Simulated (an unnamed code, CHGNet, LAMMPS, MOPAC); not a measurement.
**How well does each level of theory give the lattice constant a of zinc-blende CdSe?**

Reference value: 6.077 Å (measured, room temperature, not corrected to a static lattice, our sources range from 6.052 to 6.084; as tabulated in arXiv:1206.3780).

```csv
level (code),value (Å),difference (%)
BOP CdTeSe.bop.table (LAMMPS),6.044,-0.54
PM3 semi-empirical Hartree-Fock (MOPAC),6.050,-0.44
CHGNet 0.3.0,6.206,+2.12
LDA (unnamed code),6.008,-1.14
PBE (unnamed code),6.196,+1.96
PBEsol-D3(BJ) (unnamed code),6.018,-0.97
r²SCAN-D4 (unnamed code),6.110,+0.54
```

Leaving aside PM3, whose value is that of the start (see below): The reference is not for a static lattice or low temperature, so close values are not ranked against it. Off by more than 1.25 %, or 1.75 % on the side where a correction would as a rule narrow the miss (bounds picked here): CHGNet 0.3.0 (+2.12 %), PBE (+1.96 %).

The reference isn't brought to a static lattice, while the calculations are for one, so the differences are not the levels' errors alone. A static lattice is as a rule a little smaller than the measured one. PM3 semi-empirical Hartree-Fock (MOPAC): the method was fitted mainly to molecules. PM3 semi-empirical Hartree-Fock (MOPAC): the run uses a supercell at the zone centre in place of a k mesh, and its relaxation stopped at the starting lattice constant of 6.050 Å with a pressure of about −0.08 GPa left, so the value shown is that of the start and not a sharply located minimum. Cutoffs differ between the levels. The unnamed code's density-functional and Hartree–Fock values are scalar-relativistic unless marked +SOC, with PAW data made under PBE.

Empirical potentials (BOP CdTeSe.bop.table) are fitted to chosen data: where that held the value shown, agreement is built in, and what lay outside the fit can be far off. Machine-learned potentials (CHGNet 0.3.0) are trained on DFT data: a solid inside that data is no test of them.

Differences are worked out from the printed values.

The unnamed code is an electronic-structure program.
